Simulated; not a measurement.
**Cl₂ with Cl₂: structure and interaction energy**

Aim: relax the pair, then compute its interaction energy with counterpoise at many levels, up to CCSD(T).

Program: an electronic-structure code, Gaussian basis. Level of theory: PBE0-D4 structure, single points in def2-TZVPPD. These are calculated values, not measurements.

Levels: PBE-D4, revPBE-D4, BLYP-D4, r2SCAN-D4, B97M-V, PBE0-D4, B3LYP-D4, HSE06-D4, wB97X-V, wB97M-V, B2PLYP, Hartree-Fock, MP2, CCSD, CCSD(T). The reference is CCSD(T) extrapolated to the basis limit.

Cores are frozen in the correlated methods. B3LYP uses VWN-RPA correlation. B2PLYP carries no dispersion term here.

176 further runs of the same task are left out: 176 set aside as unsound or not needed. Runs told in other sessions of the task aren't counted.

### Step 1. Where the work starts

The pair, from a GFN2-xTB docking trial: 4 atoms, charge 0, spin multiplicity 1.

Atoms are counted from 1 here; the program's logs count them from 0.

Bond lengths: Cl1–Cl2 2.016 Å, Cl3–Cl4 2.016 Å.

As a file:

```mol
Cl4
  3D, bonds by distance, orders not assigned

  4  2  0  0  0  0  0  0  0  0999 V2000
    0.1571    0.2019   -1.0851 Cl  0  0
   -0.1571   -0.2019   -3.0346 Cl  0  0
   -0.2987   -0.9535    1.9284 Cl  0  0
    0.2987    0.9535    2.1913 Cl  0  0
  1  2  8  0
  3  4  8  0
M  END
```

Atoms 1 to 2 are fragment A (Cl₂), the rest fragment B (Cl₂).

### Step 2. A first relaxation in a small basis

Contents of pre/in.yaml:

```yaml
crystal:
  periodic: [false, false, false]
  atoms:
    - {symbol: Cl, position_ang: [0.157100, 0.201900, -1.085100]}
    - {symbol: Cl, position_ang: [-0.157100, -0.201900, -3.034600]}
    - {symbol: Cl, position_ang: [-0.298700, -0.953500, 1.928400]}
    - {symbol: Cl, position_ang: [0.298700, 0.953500, 2.191300]}
basis:
  gaussian: {orbitals: def2-SVP}
hamiltonian: {xc: pbe, dispersion: d4}
relax: {f_tol: 0.03, max_steps: 250}
```

Launch:

```
$ dft run in.yaml --threads 4 --pin off --events-out ev --progress --plain --max-ram 9574MiB
```

Log:

```text
Functional definition: PBE
  name "PBE"
  cite "Perdew, Burke & Ernzerhof, Phys. Rev. Lett. 77, 3865 (1996) doi:10.1103/PhysRevLett.77.3865"
  parent pbe
  parameter kappa = 0.804
  parameter beta = 0.06672455060314922
  exchange = pbe_x(kappa = kappa, mu = beta*pi^2/3)
  correlation = pbe_c(beta = beta)
780 factors; their error is unknown
mean field evaluation 1: about -50051.9042 eV, gradient 1.0e1 eV
mean field evaluation 2: about -50052.0374 eV, gradient 7.2e0 eV
mean field evaluation 4: about -50052.1619 eV, gradient 7.2e-1 eV
mean field evaluation 8: about -50052.1137 eV, gradient 8.5e-3 eV
mean field -50052.11370856 eV, -1839.3812522485 hartree, gradient 6.1e-5 eV, S^2 0.000000; 0 other end points of the search recorded, 0 dependent functions left out
the calculation of the forces begins
reference -50052.11373300 eV, -1839.3812531464 hartree; 34, 34 occupied and 38, 38 virtual orbitals, 780 factors
relax step   1: F+E_penalty+E_count = -50052.22706751 eV  Δ(F+E_penalty+E_count) = +0.000e0 eV  max|allowed force component| = 7.115e-1 eV/Å  Δτ_max = 0.0000 Å  (23 SCF iters, accepted)
these checks for a lower state are left out or cut short: starts, cluster_reference, orbital_swaps, neighbouring_geometries, increment
780 factors; their error is unknown
mean field evaluation 16: about -50052.2053 eV, gradient 5.3e-2 eV
mean field -50052.15774455 eV, -1839.3828705412 hartree, gradient 1.8e-5 eV, S^2 0.000000; 0 other end points of the search recorded, 0 dependent functions left out
the calculation of the forces begins
reference -50052.15776976 eV, -1839.3828714677 hartree; 34, 34 occupied and 38, 38 virtual orbitals, 780 factors
relax step   2: F+E_penalty+E_count = -50052.26147836 eV  Δ(F+E_penalty+E_count) = -3.441e-2 eV  max|allowed force component| = 1.216e-1 eV/Å  Δτ_max = 0.1936 Å  (26 SCF iters, accepted)
these checks for a lower state are left out or cut short: starts, cluster_reference, orbital_swaps, neighbouring_geometries, increment
780 factors; their error is unknown
mean field -50052.16191391 eV, -1839.3830237622 hartree, gradient 1.7e-5 eV, S^2 0.000000; 0 other end points of the search recorded, 0 dependent functions left out
the calculation of the forces begins
reference -50052.16193884 eV, -1839.3830246785 hartree; 34, 34 occupied and 38, 38 virtual orbitals, 780 factors
relax step   3: F+E_penalty+E_count = -50052.27003337 eV  Δ(F+E_penalty+E_count) = -8.555e-3 eV  max|allowed force component| = 8.436e-2 eV/Å  Δτ_max = 0.0873 Å  (23 SCF iters, accepted)
[... from here on, the SCF cycles and remarks between the steps are left out ...]
relax step   4: F+E_penalty+E_count = -50052.29043807 eV  Δ(F+E_penalty+E_count) = -2.040e-2 eV  max|allowed force component| = 2.932e-1 eV/Å  Δτ_max = 0.1927 Å  (27 SCF iters, accepted)
relax step   5: F+E_penalty+E_count = -50052.30450767 eV  Δ(F+E_penalty+E_count) = -1.407e-2 eV  max|allowed force component| = 5.117e-1 eV/Å  Δτ_max = 0.1976 Å  (28 SCF iters, accepted)
relax step   6: F+E_penalty+E_count = -50052.32401307 eV  Δ(F+E_penalty+E_count) = -1.951e-2 eV  max|allowed force component| = 1.141e-1 eV/Å  Δτ_max = 0.1215 Å  (23 SCF iters, accepted)
relax step   7: F+E_penalty+E_count = -50052.32825091 eV  Δ(F+E_penalty+E_count) = -4.238e-3 eV  max|allowed force component| = 2.860e-2 eV/Å  Δτ_max = 0.0664 Å  (23 SCF iters, accepted)
relax step   8: F+E_penalty+E_count = -50052.33129530 eV  Δ(F+E_penalty+E_count) = -3.044e-3 eV  max|allowed force component| = 1.017e-1 eV/Å  Δτ_max = 0.1256 Å  (27 SCF iters, accepted)
relax step   9: F+E_penalty+E_count = -50052.33099830 eV  Δ(F+E_penalty+E_count) = +2.970e-4 eV  max|allowed force component| = 2.461e-1 eV/Å  Δτ_max = 0.1637 Å  (26 SCF iters, rejected (line search))
relax step  10: F+E_penalty+E_count = -50052.33283947 eV  Δ(F+E_penalty+E_count) = -1.544e-3 eV  max|allowed force component| = 4.185e-2 eV/Å  Δτ_max = 0.0816 Å  (23 SCF iters, accepted)
relax step  11: F+E_penalty+E_count = -50052.33421438 eV  Δ(F+E_penalty+E_count) = -1.375e-3 eV  max|allowed force component| = 1.143e-1 eV/Å  Δτ_max = 0.0997 Å  (26 SCF iters, accepted)
relax step  12: F+E_penalty+E_count = -50052.33527138 eV  Δ(F+E_penalty+E_count) = -1.057e-3 eV  max|allowed force component| = 8.315e-2 eV/Å  Δτ_max = 0.0322 Å  (23 SCF iters, accepted)
relax step  13: F+E_penalty+E_count = -50052.33641416 eV  Δ(F+E_penalty+E_count) = -1.143e-3 eV  max|allowed force component| = 4.018e-2 eV/Å  Δτ_max = 0.0794 Å  (23 SCF iters, accepted)
relax step  14: F+E_penalty+E_count = -50052.33723441 eV  Δ(F+E_penalty+E_count) = -8.203e-4 eV  max|allowed force component| = 5.844e-2 eV/Å  Δτ_max = 0.0894 Å  (25 SCF iters, accepted)
relax step  15: F+E_penalty+E_count = -50052.33773323 eV  Δ(F+E_penalty+E_count) = -4.988e-4 eV  max|allowed force component| = 5.489e-2 eV/Å  Δτ_max = 0.0430 Å  (23 SCF iters, accepted)
relax step  16: F+E_penalty+E_count = -50052.33834614 eV  Δ(F+E_penalty+E_count) = -6.129e-4 eV  max|allowed force component| = 4.264e-2 eV/Å  Δτ_max = 0.0565 Å  (24 SCF iters, accepted)
relax step  17: F+E_penalty+E_count = -50052.33859292 eV  Δ(F+E_penalty+E_count) = -2.468e-4 eV  max|allowed force component| = 7.096e-2 eV/Å  Δτ_max = 0.0730 Å  (23 SCF iters, accepted)
relax step  18: F+E_penalty+E_count = -50052.33790069 eV  Δ(F+E_penalty+E_count) = +6.922e-4 eV  max|allowed force component| = 1.042e-1 eV/Å  Δτ_max = 0.0753 Å  (25 SCF iters, rejected (line search))
relax step  19: F+E_penalty+E_count = -50052.33931461 eV  Δ(F+E_penalty+E_count) = -7.217e-4 eV  max|allowed force component| = 2.005e-2 eV/Å  Δτ_max = 0.0311 Å  (23 SCF iters, accepted)
relax step  20: F+E_penalty+E_count = -50052.33957236 eV  Δ(F+E_penalty+E_count) = -2.577e-4 eV  max|allowed force component| = 2.256e-2 eV/Å  Δτ_max = 0.0337 Å  (23 SCF iters, accepted)
relax step  21: F+E_penalty+E_count = -50052.33955879 eV  Δ(F+E_penalty+E_count) = +1.357e-5 eV  max|allowed force component| = 1.077e-1 eV/Å  Δτ_max = 0.0975 Å  (27 SCF iters, rejected (line search))
relax step  22: F+E_penalty+E_count = -50052.33995437 eV  Δ(F+E_penalty+E_count) = -3.820e-4 eV  max|allowed force component| = 3.758e-2 eV/Å  Δτ_max = 0.0476 Å  (23 SCF iters, accepted)
relax step  23: F+E_penalty+E_count = -50052.34024356 eV  Δ(F+E_penalty+E_count) = -2.892e-4 eV  max|allowed force component| = 6.794e-2 eV/Å  Δτ_max = 0.0543 Å  (25 SCF iters, accepted)
relax step  24: F+E_penalty+E_count = -50052.34057556 eV  Δ(F+E_penalty+E_count) = -3.320e-4 eV  max|allowed force component| = 5.205e-2 eV/Å  Δτ_max = 0.0348 Å  (23 SCF iters, accepted)
relax step  25: F+E_penalty+E_count = -50052.34111306 eV  Δ(F+E_penalty+E_count) = -5.375e-4 eV  max|allowed force component| = 5.309e-2 eV/Å  Δτ_max = 0.0643 Å  (24 SCF iters, accepted)
relax step  26: F+E_penalty+E_count = -50052.34157549 eV  Δ(F+E_penalty+E_count) = -4.624e-4 eV  max|allowed force component| = 3.701e-2 eV/Å  Δτ_max = 0.0217 Å  (25 SCF iters, accepted)
relax step  27: F+E_penalty+E_count = -50052.34195900 eV  Δ(F+E_penalty+E_count) = -3.835e-4 eV  max|allowed force component| = 5.277e-2 eV/Å  Δτ_max = 0.0427 Å  (25 SCF iters, accepted)
relax step  28: F+E_penalty+E_count = -50052.34213429 eV  Δ(F+E_penalty+E_count) = -1.753e-4 eV  max|allowed force component| = 4.893e-2 eV/Å  Δτ_max = 0.0169 Å  (24 SCF iters, accepted)
relax step  29: F+E_penalty+E_count = -50052.34248066 eV  Δ(F+E_penalty+E_count) = -3.464e-4 eV  max|allowed force component| = 3.265e-2 eV/Å  Δτ_max = 0.0407 Å  (25 SCF iters, accepted)
these checks for a lower state are left out or cut short: starts, cluster_reference, orbital_swaps, neighbouring_geometries, increment
780 factors; their error is unknown
mean field -50052.23932827 eV, -1839.3858686876 hartree, gradient 2.4e-5 eV, S^2 0.000000; 0 other end points of the search recorded, 0 dependent functions left out
the calculation of the forces begins
reference -50052.23935288 eV, -1839.3858695920 hartree; 34, 34 occupied and 38, 38 virtual orbitals, 780 factors
relax step  30: F+E_penalty+E_count = -50052.34264384 eV  Δ(F+E_penalty+E_count) = -1.632e-4 eV  max|allowed force component| = 2.656e-2 eV/Å  Δτ_max = 0.0289 Å  (23 SCF iters, accepted)
780 factors; their error is unknown
mean field -50052.23932827 eV, -1839.3858686876 hartree, gradient 2.4e-5 eV, S^2 0.000000; 1 other end points of the search recorded, 0 dependent functions left out
the calculation of the forces begins
reference -50052.23935288 eV, -1839.3858695920 hartree; 34, 34 occupied and 38, 38 virtual orbitals, 780 factors
Total energy: -50052.34266845 eV, -1839.3896663690 hartree
Atom 0 at    -0.073351    -0.184968    -1.327151 Å, force     0.002081     0.006221    -0.024805 eV/Å
Atom 1 at     0.149301     0.532455    -3.270893 Å, force    -0.002496    -0.007581     0.026557 eV/Å
Atom 2 at    -0.175281    -0.614032     3.231034 Å, force     0.002858     0.009713    -0.020716 eV/Å
Atom 3 at     0.099331     0.266545     1.367010 Å, force    -0.002443    -0.008354     0.018964 eV/Å
Dipole moment:    -0.000054    -0.001045     0.035770 e Å
```

Run time: 13 s. Hardware: 4 threads of Arm Neoverse V2, shared host.

Relaxation path:

```csv
step,energy from step 1 (eV),largest force component (eV/Å)
1,0.0000,0.7115
2,-0.0344,0.1216
3,-0.0430,0.0844
4,-0.0634,0.2932
5,-0.0774,0.5117
6,-0.0969,0.1141
7,-0.1012,0.0286
8,-0.1042,0.1017
9,-0.1039,0.2461
10,-0.1058,0.0419
11,-0.1071,0.1143
12,-0.1082,0.0831
13,-0.1093,0.0402
14,-0.1102,0.0584
15,-0.1107,0.0549
16,-0.1113,0.0426
17,-0.1115,0.0710
18,-0.1108,0.1042
19,-0.1122,0.0201
20,-0.1125,0.0226
21,-0.1125,0.1077
22,-0.1129,0.0376
23,-0.1132,0.0679
24,-0.1135,0.0520
25,-0.1140,0.0531
26,-0.1145,0.0370
27,-0.1149,0.0528
28,-0.1151,0.0489
29,-0.1154,0.0326
30,-0.1156,0.0266
```

Distances of close pairs at the start and the end, largest changes first:

```csv
bond,before (Å),after (Å),change (Å)
Cl1–Cl2,2.016,2.084,+0.068
Cl3–Cl4,2.016,2.080,+0.064
```

### Step 3. Relaxation at PBE0-D4

Contents of relax/in.yaml:

```yaml
crystal:
  periodic: [false, false, false]
  atoms:
    - {symbol: Cl, position_ang: [-0.073351, -0.184968, -1.327151]}
    - {symbol: Cl, position_ang: [0.149301, 0.532455, -3.270893]}
    - {symbol: Cl, position_ang: [-0.175281, -0.614032, 3.231034]}
    - {symbol: Cl, position_ang: [0.099331, 0.266545, 1.367010]}
basis:
  gaussian: {orbitals: def2-TZVP}
hamiltonian: {xc: pbe0, dispersion: d4}
relax: {f_tol: 0.005, max_steps: 200}
```

Launch:

```
$ dft run in.yaml --threads 4 --pin off --events-out ev --progress --plain --max-ram 9574MiB
```

Log:

```text
Functional definition: PBE0
  name "PBE0"
  cite "Adamo & Barone, J. Chem. Phys. 110, 6158 (1999) doi:10.1063/1.478522"
[... 2 set-up lines as earlier in the session ...]
  parameter a = 0.25
[... 2 set-up lines as earlier in the session ...]
  exchange = (1 - a)*pbe_x(kappa = kappa, mu = beta*pi^2/3) + a*exact_x
[... 1 set-up line as earlier in the session ...]
1072 factors; their error is unknown
mean field evaluation 1: about -50073.2334 eV, gradient 1.1e1 eV
mean field evaluation 2: about -50073.3338 eV, gradient 7.6e0 eV
mean field evaluation 4: about -50073.4642 eV, gradient 1.1e0 eV
mean field evaluation 8: about -50073.6217 eV, gradient 1.5e-1 eV
mean field evaluation 16: about -50073.6217 eV, gradient 4.4e-5 eV
mean field -50073.62166672 eV, -1840.1716551322 hartree, gradient 4.4e-5 eV, S^2 0.000000; 0 other end points of the search recorded, 0 dependent functions left out
the calculation of the forces begins
reference -50073.62169519 eV, -1840.1716561785 hartree; 34, 34 occupied and 114, 114 virtual orbitals, 1072 factors
relax step   1: F+E_penalty+E_count = -50073.71019698 eV  Δ(F+E_penalty+E_count) = +0.000e0 eV  max|allowed force component| = 1.594e0 eV/Å  Δτ_max = 0.0000 Å  (27 SCF iters, accepted)
these checks for a lower state are left out or cut short: starts, cluster_reference, orbital_swaps, neighbouring_geometries, increment
1072 factors; their error is unknown
mean field -50073.79512600 eV, -1840.1780296432 hartree, gradient 1.0e-5 eV, S^2 0.000000; 0 other end points of the search recorded, 0 dependent functions left out
the calculation of the forces begins
reference -50073.79515432 eV, -1840.1780306840 hartree; 34, 34 occupied and 114, 114 virtual orbitals, 1072 factors
relax step   2: F+E_penalty+E_count = -50073.88211091 eV  Δ(F+E_penalty+E_count) = -1.719e-1 eV  max|allowed force component| = 5.246e-1 eV/Å  Δτ_max = 0.0797 Å  (29 SCF iters, accepted)
these checks for a lower state are left out or cut short: starts, cluster_reference, orbital_swaps, neighbouring_geometries, increment
1072 factors; their error is unknown
mean field -50073.82959228 eV, -1840.1792962555 hartree, gradient 1.7e-5 eV, S^2 0.000000; 0 other end points of the search recorded, 0 dependent functions left out
the calculation of the forces begins
reference -50073.82962103 eV, -1840.1792973120 hartree; 34, 34 occupied and 114, 114 virtual orbitals, 1072 factors
relax step   3: F+E_penalty+E_count = -50073.91203988 eV  Δ(F+E_penalty+E_count) = -2.993e-2 eV  max|allowed force component| = 1.952e-1 eV/Å  Δτ_max = 0.1362 Å  (29 SCF iters, accepted)
[... from here on, the SCF cycles and remarks between the steps are left out ...]
relax step   4: F+E_penalty+E_count = -50073.90534712 eV  Δ(F+E_penalty+E_count) = +6.693e-3 eV  max|allowed force component| = 8.305e-2 eV/Å  Δτ_max = 0.1905 Å  (33 SCF iters, rejected (line search))
relax step   5: F+E_penalty+E_count = -50073.91809189 eV  Δ(F+E_penalty+E_count) = -6.052e-3 eV  max|allowed force component| = 1.199e-1 eV/Å  Δτ_max = 0.0953 Å  (29 SCF iters, accepted)
relax step   6: F+E_penalty+E_count = -50073.91881350 eV  Δ(F+E_penalty+E_count) = -7.216e-4 eV  max|allowed force component| = 2.986e-2 eV/Å  Δτ_max = 0.0162 Å  (30 SCF iters, accepted)
relax step   7: F+E_penalty+E_count = -50073.91888022 eV  Δ(F+E_penalty+E_count) = -6.672e-5 eV  max|allowed force component| = 7.792e-3 eV/Å  Δτ_max = 0.0324 Å  (29 SCF iters, accepted)
relax step   8: F+E_penalty+E_count = -50073.91868136 eV  Δ(F+E_penalty+E_count) = +1.989e-4 eV  max|allowed force component| = 1.042e-2 eV/Å  Δτ_max = 0.0503 Å  (29 SCF iters, rejected (line search))
relax step   9: F+E_penalty+E_count = -50073.91910554 eV  Δ(F+E_penalty+E_count) = -2.253e-4 eV  max|allowed force component| = 3.075e-3 eV/Å  Δτ_max = 0.0252 Å  (28 SCF iters, accepted)
relax step  10: F+E_penalty+E_count = -50073.91809490 eV  Δ(F+E_penalty+E_count) = +1.011e-3 eV  max|allowed force component| = 2.068e-1 eV/Å  Δτ_max = 0.0993 Å  (28 SCF iters, rejected (line search))
relax step  11: F+E_penalty+E_count = -50073.91942727 eV  Δ(F+E_penalty+E_count) = -3.217e-4 eV  max|allowed force component| = 5.363e-2 eV/Å  Δτ_max = 0.0484 Å  (28 SCF iters, accepted)
relax step  12: F+E_penalty+E_count = -50073.91959024 eV  Δ(F+E_penalty+E_count) = -1.630e-4 eV  max|allowed force component| = 6.972e-2 eV/Å  Δτ_max = 0.0219 Å  (28 SCF iters, accepted)
relax step  13: F+E_penalty+E_count = -50073.91995475 eV  Δ(F+E_penalty+E_count) = -3.645e-4 eV  max|allowed force component| = 9.984e-2 eV/Å  Δτ_max = 0.0401 Å  (29 SCF iters, accepted)
relax step  14: F+E_penalty+E_count = -50073.92053135 eV  Δ(F+E_penalty+E_count) = -5.766e-4 eV  max|allowed force component| = 9.966e-2 eV/Å  Δτ_max = 0.0439 Å  (29 SCF iters, accepted)
relax step  15: F+E_penalty+E_count = -50073.92132540 eV  Δ(F+E_penalty+E_count) = -7.940e-4 eV  max|allowed force component| = 1.322e-1 eV/Å  Δτ_max = 0.0672 Å  (27 SCF iters, accepted)
relax step  16: F+E_penalty+E_count = -50073.92248510 eV  Δ(F+E_penalty+E_count) = -1.160e-3 eV  max|allowed force component| = 1.026e-1 eV/Å  Δτ_max = 0.0436 Å  (28 SCF iters, accepted)
relax step  17: F+E_penalty+E_count = -50073.92454219 eV  Δ(F+E_penalty+E_count) = -2.057e-3 eV  max|allowed force component| = 1.176e-1 eV/Å  Δτ_max = 0.0884 Å  (28 SCF iters, accepted)
relax step  18: F+E_penalty+E_count = -50073.92551523 eV  Δ(F+E_penalty+E_count) = -9.730e-4 eV  max|allowed force component| = 1.753e-1 eV/Å  Δτ_max = 0.1056 Å  (28 SCF iters, accepted)
relax step  19: F+E_penalty+E_count = -50073.92751367 eV  Δ(F+E_penalty+E_count) = -1.998e-3 eV  max|allowed force component| = 9.712e-2 eV/Å  Δτ_max = 0.0258 Å  (28 SCF iters, accepted)
relax step  20: F+E_penalty+E_count = -50073.92973007 eV  Δ(F+E_penalty+E_count) = -2.216e-3 eV  max|allowed force component| = 4.807e-2 eV/Å  Δτ_max = 0.0971 Å  (28 SCF iters, accepted)
relax step  21: F+E_penalty+E_count = -50073.92614505 eV  Δ(F+E_penalty+E_count) = +3.585e-3 eV  max|allowed force component| = 4.240e-1 eV/Å  Δτ_max = 0.1950 Å  (32 SCF iters, rejected (line search))
relax step  22: F+E_penalty+E_count = -50073.93070374 eV  Δ(F+E_penalty+E_count) = -9.737e-4 eV  max|allowed force component| = 3.209e-2 eV/Å  Δτ_max = 0.0590 Å  (30 SCF iters, accepted)
relax step  23: F+E_penalty+E_count = -50073.93238990 eV  Δ(F+E_penalty+E_count) = -1.686e-3 eV  max|allowed force component| = 1.001e-1 eV/Å  Δτ_max = 0.0976 Å  (27 SCF iters, accepted)
relax step  24: F+E_penalty+E_count = -50073.93305457 eV  Δ(F+E_penalty+E_count) = -6.647e-4 eV  max|allowed force component| = 1.804e-1 eV/Å  Δτ_max = 0.1044 Å  (28 SCF iters, accepted)
relax step  25: F+E_penalty+E_count = -50073.93430947 eV  Δ(F+E_penalty+E_count) = -1.255e-3 eV  max|allowed force component| = 8.410e-2 eV/Å  Δτ_max = 0.0191 Å  (28 SCF iters, accepted)
relax step  26: F+E_penalty+E_count = -50073.93531247 eV  Δ(F+E_penalty+E_count) = -1.003e-3 eV  max|allowed force component| = 1.622e-2 eV/Å  Δτ_max = 0.0681 Å  (28 SCF iters, accepted)
relax step  27: F+E_penalty+E_count = -50073.93547936 eV  Δ(F+E_penalty+E_count) = -1.669e-4 eV  max|allowed force component| = 1.291e-1 eV/Å  Δτ_max = 0.1407 Å  (28 SCF iters, accepted)
relax step  28: F+E_penalty+E_count = -50073.93594955 eV  Δ(F+E_penalty+E_count) = -4.702e-4 eV  max|allowed force component| = 2.316e-2 eV/Å  Δτ_max = 0.0479 Å  (28 SCF iters, accepted)
relax step  29: F+E_penalty+E_count = -50073.93600693 eV  Δ(F+E_penalty+E_count) = -5.737e-5 eV  max|allowed force component| = 5.111e-3 eV/Å  Δτ_max = 0.0249 Å  (27 SCF iters, accepted)
these checks for a lower state are left out or cut short: starts, cluster_reference, orbital_swaps, neighbouring_geometries, increment
1072 factors; their error is unknown
mean field -50073.84607210 eV, -1840.1799018779 hartree, gradient 2.5e-5 eV, S^2 0.000000; 0 other end points of the search recorded, 0 dependent functions left out
the calculation of the forces begins
reference -50073.84610035 eV, -1840.1799029159 hartree; 34, 34 occupied and 114, 114 virtual orbitals, 1072 factors
relax step  30: F+E_penalty+E_count = -50073.93601974 eV  Δ(F+E_penalty+E_count) = -1.282e-5 eV  max|allowed force component| = 4.024e-3 eV/Å  Δτ_max = 0.0099 Å  (28 SCF iters, accepted)
1072 factors; their error is unknown
mean field evaluation 224: about -50073.4714 eV, gradient 1.1e1 eV
mean field -50073.84607211 eV, -1840.1799018779 hartree, gradient 2.5e-5 eV, S^2 0.000000; 1 other end points of the search recorded, 0 dependent functions left out
the calculation of the forces begins
reference -50073.84610035 eV, -1840.1799029159 hartree; 34, 34 occupied and 114, 114 virtual orbitals, 1072 factors
Total energy: -50073.93604799 eV, -1840.1832084307 hartree
Atom 0 at     0.092631     0.311861    -1.236785 Å, force    -0.000335    -0.000936    -0.003554 eV/Å
Atom 1 at    -0.053952    -0.082899    -3.178470 Å, force     0.000320     0.000873     0.004024 eV/Å
Atom 2 at    -0.319427    -1.029559     2.439969 Å, force    -0.000431    -0.001311     0.000156 eV/Å
Atom 3 at     0.280748     0.800597     1.975286 Å, force     0.000447     0.001374    -0.000626 eV/Å
Dipole moment:    -0.002691    -0.010266     0.083646 e Å
```

Wall time 46 s (4 threads of Arm Neoverse V2, shared host).

Along the way: (the energy doesn't fall at every step)

```csv
step,energy from step 1 (eV),largest force component (eV/Å)
1,0.0000,1.5939
2,-0.1719,0.5246
3,-0.2018,0.1952
4,-0.1951,0.0830
5,-0.2079,0.1199
6,-0.2086,0.0299
7,-0.2087,0.0078
8,-0.2085,0.0104
9,-0.2089,0.0031
10,-0.2079,0.2068
11,-0.2092,0.0536
12,-0.2094,0.0697
13,-0.2098,0.0998
14,-0.2103,0.0997
15,-0.2111,0.1322
16,-0.2123,0.1026
17,-0.2143,0.1176
18,-0.2153,0.1753
19,-0.2173,0.0971
20,-0.2195,0.0481
21,-0.2159,0.4240
22,-0.2205,0.0321
23,-0.2222,0.1001
24,-0.2229,0.1804
25,-0.2241,0.0841
26,-0.2251,0.0162
27,-0.2253,0.1291
28,-0.2258,0.0232
29,-0.2258,0.0051
30,-0.2258,0.0040
```

Distances of close pairs at the start and the end, largest changes first:

```csv
bond,before (Å),after (Å),change (Å)
Cl3–Cl4,2.080,1.981,-0.098
Cl1–Cl2,2.084,1.987,-0.097
```

The shortest distance between the fragments is Cl1–Cl4, 3.25 Å.

Counterpoise needs three runs a level at this geometry: the pair (ab), and each fragment in the basis of the whole pair, with ghost atoms in place of the other (a, b).

[end of part 1 of 4]
